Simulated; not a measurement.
According to DFT-PBEsol with PAW potentials, K in the bcc (W type) structure (Im-3m) relaxes to a = 5.213 Å.

Electronic character: metallic (no gap).

Measured, for comparison: a (Å) 5.212 [static lattice; 0 K; as given in Gábor I. Csonka, John P. Perdew, Adrienn Ruzsinszky et al., Physical Review B (2009), arXiv:0903.4037] against 5.213. The calculation is for a static lattice.

The cell was relaxed with PBEsol under the symmetry of its start.

Potentials: the later of the program's two PAW sets.
